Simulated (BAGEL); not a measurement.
**B3LYP/6-31G(d) (density fitting with cc-pvqz-jkfit, spherical functions) run of C4H8 (SMILES C/C=C\C)**

What is the energy change on altering one bond length of C4H8 at B3LYP/6-31G* (density fitting with cc-pvqz-jkfit, spherical functions)? 

The calculation is run with BAGEL 1.2.2.

**Experimental background.**

From NIST CCCBDB, for the gas: dipole moment 0.26 D.

The runs below are set against these values where they give the same quantity.

## (1) The system as given

The species is C4H8 (12 atoms), meant as a singlet with charge 0. SMILES: `C/C=C\C`. The shape is that of a PBE0-D4/def2-TZVP optimisation.

Bond lengths: C1–C2 1.491 Å, C2–C3 1.330 Å, C3–C4 1.491 Å, C1–H5 1.095 Å, C1–H6 1.095 Å, C1–H7 1.090 Å, C2–H8 1.088 Å, C3–H9 1.088 Å, C4–H10 1.095 Å, C4–H11 1.090 Å, C4–H12 1.095 Å. Some angles: C1–C2–C3 127.6°, C2–C3–C4 127.6°, C1–C2–H8 115.2°, C3–C2–H8 117.2°, C2–C1–H5 110.7°, C2–C1–H6 110.7°, C2–C1–H7 112.9°, C2–C3–H9 117.2°, C4–C3–H9 115.2°, C3–C4–H10 110.7°.

## (2) The energy at B3LYP/6-31G(d) (density fitting with cc-pvqz-jkfit, spherical functions)

dft.json reads:

```json
{ "bagel": [

{
  "title": "molecule",
  "basis": "6-31gs.json",
  "df_basis": "cc-pvqz-jkfit",
  "angstrom": "true",
  "geometry": [
    { "atom": "C", "xyz": [   -1.021990,    1.259800,   -0.102080 ] },
    { "atom": "C", "xyz": [   -0.674530,    0.097590,    0.764880 ] },
    { "atom": "C", "xyz": [    0.275700,   -0.810920,    0.562050 ] },
    { "atom": "C", "xyz": [    1.227960,   -0.891580,   -0.582400 ] },
    { "atom": "H", "xyz": [   -2.064420,    1.199680,   -0.431230 ] },
    { "atom": "H", "xyz": [   -0.924520,    2.199130,    0.451770 ] },
    { "atom": "H", "xyz": [   -0.394570,    1.329310,   -0.990670 ] },
    { "atom": "H", "xyz": [   -1.277230,   -0.006670,    1.664540 ] },
    { "atom": "H", "xyz": [    0.382190,   -1.593540,    1.310170 ] },
    { "atom": "H", "xyz": [    1.119850,   -1.844880,   -1.109860 ] },
    { "atom": "H", "xyz": [    1.088360,   -0.090460,   -1.308280 ] },
    { "atom": "H", "xyz": [    2.263210,   -0.847470,   -0.228900 ] }
  ]
},
{ "title": "ks", "xc_func": "b3lyp" },
{ "title": "print", "file": "orbitals.molden", "orbitals": "true" }

]}
```

The basis set 6-31G* is read from a file made from the Basis Set Exchange's data (not shown).

Started as:

```sh
BAGEL_NUM_THREADS=1 BAGEL dft.json > dft.out
```

The log of the run:

```text
* using 1 threads per process

  ===============================================================
  ===============================================================

  *** Geometry ***

  { "atom" : "C", "xyz" : [     -1.931281,      2.380677,     -0.192903 ] },
  { "atom" : "C", "xyz" : [     -1.274677,      0.184418,      1.445414 ] },
  { "atom" : "C", "xyz" : [      0.520997,     -1.532417,      1.062121 ] },
  { "atom" : "C", "xyz" : [      2.320508,     -1.684842,     -1.100576 ] },
  { "atom" : "H", "xyz" : [     -3.901188,      2.267067,     -0.814907 ] },
  { "atom" : "H", "xyz" : [     -1.747090,      4.155753,      0.853722 ] },
  { "atom" : "H", "xyz" : [     -0.745629,      2.512032,     -1.872095 ] },
  { "atom" : "H", "xyz" : [     -2.413615,     -0.012604,      3.145525 ] },
  { "atom" : "H", "xyz" : [      0.722234,     -3.011354,      2.475862 ] },
  { "atom" : "H", "xyz" : [      2.116210,     -3.486318,     -2.097331 ] },
  { "atom" : "H", "xyz" : [      2.056702,     -0.170945,     -2.472291 ] },
  { "atom" : "H", "xyz" : [      4.276847,     -1.601486,     -0.432558 ] },

  Number of auxiliary basis functions:      832

  Since a DF basis is specified, we compute 2- and 3-index integrals:
    o Being stored without compression. Storage requirement is 0.035 GB

  Number of basis functions:       72
  Number of electrons      :       32

    * METHOD: MOLECULE                             0.80

  *** Kohn-Sham DFT ***

    * Removing 22706 points whose weight is below 1.00e-10
    * Grid points: 156166

  === Nuclear Repulsion ===
   117.9967491280

       - DIIS with orbital gradients will be used.

  === KS iteration (b3lyp / 6-31gs.json) ===
      0       -123.67179346          0.16453885           0.43
      1       -128.80275637          0.11726379           0.41
      2       -108.26505408          0.19994053           0.40
      3       -146.10570388          0.17485231           0.41
      4       -148.57706223          0.15015233           0.40
      5       -149.01333737          0.14769115           0.40
      6       -147.78126132          0.14244249           0.40
      7       -135.94876540          0.14277754           0.40
      8       -150.34365904          0.10267516           0.40
      9       -156.93737310          0.02785213           0.40
     10       -157.06256837          0.01985814           0.40
     11       -157.15412379          0.01287613           0.39
     12       -157.19620599          0.00796283           0.40
     13       -157.21882708          0.00251761           0.40
     14       -157.22098330          0.00100945           0.40
     15       -157.22136010          0.00015527           0.40
     16       -157.22136885          0.00003879           0.40
     17       -157.22136927          0.00001703           0.40
     18       -157.22136937          0.00000699           0.40
     19       -157.22136939          0.00000135           0.40
     20       -157.22136939          0.00000103           0.41
     21       -157.22136939          0.00000013           0.40
     22       -157.22136939          0.00000004           0.40
     23       -157.22136939          0.00000001           0.40
     24       -157.22136939          0.00000000           0.40
    * SCF iteration converged.

    * Permanent dipole moment:
           (   -0.017433,    -0.031371,     0.058870) a.u.

    * METHOD: KS                                  11.05

    * METHOD: PRINT                                0.01

  ===============================================================
```

Run time: 12 s. Hardware: 1 thread of Arm Neoverse V1, shared host; peak memory 0.52 GiB.

## (3) The distorted shape

job.json reads:

```json
{ "bagel" : [

{
  "title" : "molecule",
  "basis" : "6-31gs.json",
  "df_basis" : "cc-pvqz-jkfit",
  "angstrom" : "true",
  "geometry" : [
    { "atom" : "C", "xyz" : [   -1.005771,    1.402821,   -0.022947 ] },
    { "atom" : "C", "xyz" : [   -0.658311,    0.240611,    0.844013 ] },
    { "atom" : "C", "xyz" : [    0.291919,   -0.667899,    0.641183 ] },
    { "atom" : "C", "xyz" : [    1.244179,   -0.748559,   -0.503267 ] },
    { "atom" : "H", "xyz" : [   -2.048201,    1.342701,   -0.352097 ] },
    { "atom" : "H", "xyz" : [   -0.908301,    2.342151,    0.530903 ] },
    { "atom" : "H", "xyz" : [   -0.378351,    1.472331,   -0.911537 ] },
    { "atom" : "H", "xyz" : [   -1.261011,    0.136351,    1.743673 ] },
    { "atom" : "H", "xyz" : [    0.398409,   -1.450519,    1.389303 ] },
    { "atom" : "H", "xyz" : [    1.119850,   -1.844880,   -1.109860 ] },
    { "atom" : "H", "xyz" : [    1.104579,    0.052561,   -1.229147 ] },
    { "atom" : "H", "xyz" : [    2.279429,   -0.704449,   -0.149767 ] }
  ]
},
{
  "title" : "ks",
  "xc_func" : "b3lyp"
},
{
  "title" : "print",
  "file" : "orbitals.molden",
  "orbitals" : "true"
}

]}
```

The basis set 6-31G* is read from a file made from the Basis Set Exchange's data (not shown).

Started as:

```sh
BAGEL_NUM_THREADS=1 BAGEL job.json > job.out
```

The log of the run:

```text
* using 1 threads per process

  ===============================================================
  ===============================================================

  *** Geometry ***

  { "atom" : "C", "xyz" : [     -1.900632,      2.650947,     -0.043364 ] },
  { "atom" : "C", "xyz" : [     -1.244027,      0.454689,      1.594953 ] },
  { "atom" : "C", "xyz" : [      0.551647,     -1.262146,      1.211660 ] },
  { "atom" : "C", "xyz" : [      2.351158,     -1.414571,     -0.951037 ] },
  { "atom" : "H", "xyz" : [     -3.870539,      2.537337,     -0.665367 ] },
  { "atom" : "H", "xyz" : [     -1.716440,      4.426024,      1.003261 ] },
  { "atom" : "H", "xyz" : [     -0.714980,      2.782302,     -1.722555 ] },
  { "atom" : "H", "xyz" : [     -2.382965,      0.257666,      3.295064 ] },
  { "atom" : "H", "xyz" : [      0.752884,     -2.741084,      2.625402 ] },
  { "atom" : "H", "xyz" : [      2.116210,     -3.486318,     -2.097331 ] },
  { "atom" : "H", "xyz" : [      2.087352,      0.099326,     -2.322751 ] },
  { "atom" : "H", "xyz" : [      4.307497,     -1.331216,     -0.283019 ] },

  Number of auxiliary basis functions:      832

  Since a DF basis is specified, we compute 2- and 3-index integrals:
    o Being stored without compression. Storage requirement is 0.035 GB

  Number of basis functions:       72
  Number of electrons      :       32

    * METHOD: MOLECULE                             0.78

  *** Kohn-Sham DFT ***

    * Removing 22469 points whose weight is below 1.00e-10
    * Grid points: 156403

  === Nuclear Repulsion ===
   117.4093945213

       - DIIS with orbital gradients will be used.

  === KS iteration (b3lyp / 6-31gs.json) ===
      0       -123.71235610          0.16421087           0.42
      1       -128.92747949          0.11622324           0.41
      2       -108.52979325          0.19977515           0.41
      3       -144.98466908          0.17969559           0.41
      4       -146.82527945          0.15592184           0.41
      5       -148.42410441          0.15067838           0.40
      6       -149.33768109          0.14594115           0.40
      7       -133.90889024          0.14661311           0.41
      8       -148.57393782          0.11879997           0.42
      9       -156.83121909          0.03308815           0.40
     10       -156.95207185          0.02531940           0.40
     11       -157.12480670          0.01492811           0.40
     12       -157.19948414          0.00528893           0.40
     13       -157.20842605          0.00207928           0.39
     14       -157.21010807          0.00036225           0.40
     15       -157.21014782          0.00008237           0.40
     16       -157.21015038          0.00002200           0.40
     17       -157.21015052          0.00001433           0.39
     18       -157.21015059          0.00000337           0.40
     19       -157.21015059          0.00000063           0.40
     20       -157.21015059          0.00000023           0.40
     21       -157.21015059          0.00000006           0.40
     22       -157.21015059          0.00000002           0.40
     23       -157.21015059          0.00000000           0.41
    * SCF iteration converged.

    * Permanent dipole moment:
           (   -0.005472,    -0.090716,     0.019833) a.u.

    * METHOD: KS                                  10.64

    * METHOD: PRINT                                0.01

  ===============================================================
```

Run time: 12 s. Hardware: 1 thread of Arm Neoverse V1, shared host; peak memory 0.52 GiB.

## (4) What came out

At B3LYP/6-31G* (density fitting with cc-pvqz-jkfit, spherical functions):

| quantity | value |
| --- | --- |
| first shape: total energy | -157.22137 Eh |
| first shape: dipole moment | 0.18 D |
| first shape: HOMO energy | -6.38 eV |
| first shape: LUMO energy | 1.07 eV |
| first shape: HOMO–LUMO gap | 7.45 eV |
| distorted shape: total energy | -157.21015 Eh |
| distorted shape: dipole moment | 0.24 D |
| distorted shape: HOMO energy | -6.39 eV |
| distorted shape: LUMO energy | 0.93 eV |
| distorted shape: HOMO–LUMO gap | 7.32 eV |
| energy change with the C4–H10 bond stretched from 1.095 to 1.259 Å | 0.305 eV |

**Reading.** With the C4–H10 bond stretched from 1.095 to 1.259 Å the energy rises by 0.31 eV (7.0 kcal/mol). The first shape isn't relaxed at this level, so the change isn't measured from a minimum. The measured dipole moment is 0.26 D (NIST CCCBDB); the computed value is 0.08 D (33 %) too low.
